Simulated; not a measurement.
Q: P (black phosphorus, space group No. 64) is relaxed with plane-wave PAW PBEsol. What lattice parameters of the conventional cell result?

A: a = 3.318 Å, b = 10.303 Å, c = 4.193 Å.

Q: Give the free coordinates with the occupied sites.

A: In one choice of origin and axes:

```tsv
atom	site	symmetry	x	y	z
P	8f	m..	0.0000	0.3948	0.4272
```

Q: Is it a metal or does it have a gap at this level?

A: No gap at this level.

Measured, for comparison: gap (eV) 0.35 [temperature not stated; as given in arXiv:1807.05623] against 0.00. The calculation is for a static lattice.

Space group Cmce (black phosphorus). Symmetry was held in the PBEsol relaxation. A crystal of weakly bound layers computed without a dispersion correction: the cell and the soft elastic constants depend strongly on that.

Potentials: the earlier of the program's two PAW sets. The files were generated under PBE; for other functionals the program regenerates the frozen cores, and for LDA and PBEsol the local potential too.
